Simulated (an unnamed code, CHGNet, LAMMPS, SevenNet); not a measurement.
## Enthalpy of formation of B20 (FeSi-type) FeSi: levels of theory against measurement

Reference value: -0.400 ± 0.02 eV/atom (measured, 298 K, copied from a table, unchecked, not corrected to a static lattice; as tabulated in Wang et al. (2021), doi:10.1038/s41598-021-94550-5).

| level (code) | value (eV/atom) | difference (eV/atom) |
|---|---|---|
| MEAM AlSiMgCuFe.meam (LAMMPS) | -0.186 | +0.214 |
| CHGNet 0.3.0 | -0.568 | -0.168 |
| SevenNet-0 | -0.567 | -0.167 |
| LDA (unnamed code) | -0.707 | -0.307 |
| PBE (unnamed code) | -0.511 | -0.111 |
| PBEsol (unnamed code) | -0.643 | -0.243 |
| PBE-D3(BJ) (unnamed code) | -0.643 | -0.243 |
| PBE-D4 (unnamed code) | -0.644 | -0.244 |
| rVV10 (unnamed code) | -0.417 | -0.017 |
| r²SCAN (unnamed code) | -0.274 | +0.126 |
| HSE06 (unnamed code) | -0.021 | +0.379 |
| PBE0 (unnamed code) | -0.049 | +0.351 |

Leaving aside MEAM AlSiMgCuFe.meam (doubt noted below): Once the reference is moved by up to 0.100 eV/atom (a margin picked here for doubts on the reference and the settings, and for temperature and zero-point motion) and values within 0.010 eV/atom count as equal, the nearest can be rVV10 (-0.017 eV/atom), PBE (-0.111 eV/atom) or r²SCAN (+0.126 eV/atom). By the same margin the farthest can be HSE06 (+0.379 eV/atom) or LDA (-0.307 eV/atom). Within the reference's own bar: rVV10.

The reference isn't brought to a static lattice, while the calculations are for one, so the differences are not the levels' errors alone.  MEAM AlSiMgCuFe.meam: the potential file covers more elements than this solid holds. CHGNet 0.3.0: the energies of CHGNet 0.3.0 can hold anion corrections fitted to measured formation enthalpies. Formation is from bcc Fe and diamond-structure Si. In the LDA, PBE and PBEsol runs bcc Fe was started as a ferromagnet and FeSi without set moments. r²SCAN and hybrids tend to favour magnetic states, so their values can hang on the spin state taken for FeSi. Each level is taken at its own relaxed cell. Cutoffs and k meshes differ between the levels. The unnamed code's density-functional and Hartree–Fock values are scalar-relativistic unless marked +SOC, with PAW data made under PBE.

Empirical potentials (MEAM AlSiMgCuFe.meam) are fitted to chosen data: where that held the value shown, agreement is built in, and what lay outside the fit can be far off. Machine-learned potentials (CHGNet 0.3.0, SevenNet-0) are trained on DFT data: a solid inside that data is no test of them.

Differences are worked out from the printed values.

The unnamed code is a quantum-chemistry and plane-wave program.
